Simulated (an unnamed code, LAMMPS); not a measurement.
## fcc Ag, bulk modulus

Reference value: 110 GPa (measured, corrected for temperature and zero-point phonon effects, sources range from 104 to 111; as tabulated in Levämäki et al. (2014), arXiv:1402.3671).

```json
[
 {"level (code)": "Lennard-Jones uff-vdw (LAMMPS)", "value (GPa)": "0.8", "cell (Å³/atom)": "20.25", "error (%)": "-99"},
 {"level (code)": "PBE (unnamed code)", "value (GPa)": "91.5", "cell (Å³/atom)": "17.83", "error (%)": "-16.8"},
 {"level (code)": "PBE-D3(BJ) (unnamed code)", "value (GPa)": "111", "cell (Å³/atom)": "16.89", "error (%)": "+0.9"},
 {"level (code)": "r²SCAN+rVV10 (unnamed code)", "value (GPa)": "113", "cell (Å³/atom)": "16.93", "error (%)": "+2.7"},
 {"level (code)": "HSE06 (unnamed code)", "value (GPa)": "86.5", "cell (Å³/atom)": "17.74", "error (%)": "-21"}
]
```

Leaving aside Lennard-Jones uff-vdw, which can be fitted to such values or carry a doubt: Nearest, and too close to rank with a margin of 5.6 % (twice that across the reference) picked here for doubts on the reference and the settings: PBE-D3(BJ) (+0.9 %), r²SCAN+rVV10 (+2.7 %). HSE06 (-21 %) and PBE (-16.8 %) miss by most, and are too close to rank by the same margin. Within 15 %: PBE-D3(BJ), r²SCAN+rVV10.

Lennard-Jones uff-vdw: this is a force field's van der Waals term alone, without bonds or charges. Each level is taken at its own relaxed cell. Cutoffs and k meshes differ between the levels. The unnamed code's density-functional and Hartree–Fock values are scalar-relativistic unless marked +SOC, with PAW data made under PBE.

Differences are worked out from the printed values.

The unnamed code is a first-principles code.
